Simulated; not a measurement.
Q: MoSe2 in space group P6_3/mmc (No. 194; Mo on 2d, Se on 4f) is relaxed with the unnamed program at the r²SCAN+D4 level (PAW). What lattice parameters of the conventional cell result?

A: a = 3.308 Å, c = 13.169 Å.

Q: Give the free coordinates with the occupied sites.

A: In one choice of origin and axes:

```tsv
atom	site	symmetry	x	y	z
Mo	2d	-6m2	0.6667	0.3333	0.2500
Se	4f	3m.	0.3333	0.6667	0.1243
```

Q: Is it a metal or does it have a gap at this level?

A: A gap of 1.03 eV, indirect.

Measured, for comparison: gap (eV) 1.09 [bulk 2H; room temperature; as given in Carlos M. O. Bastos, Rafael Besse, Juarez L. F. Da Silva et al., Physical Review Materials (2019), arXiv:1903.08112] against 1.03 (no spin–orbit coupling); HSE06 1.42; a (Å) 3.289 [room temperature; 300 K; as given in arXiv:1605.07067] against 3.308; c (Å) 12.927 [room temperature; 300 K; as given in arXiv:1605.07067] against 13.169. The calculation is for a static lattice.

Symmetry was held in the r²SCAN+D4 relaxation. No spin polarisation was allowed. Spin–orbit coupling is left out wherever it is not named.

Potentials: the later of the program's two PAW sets.
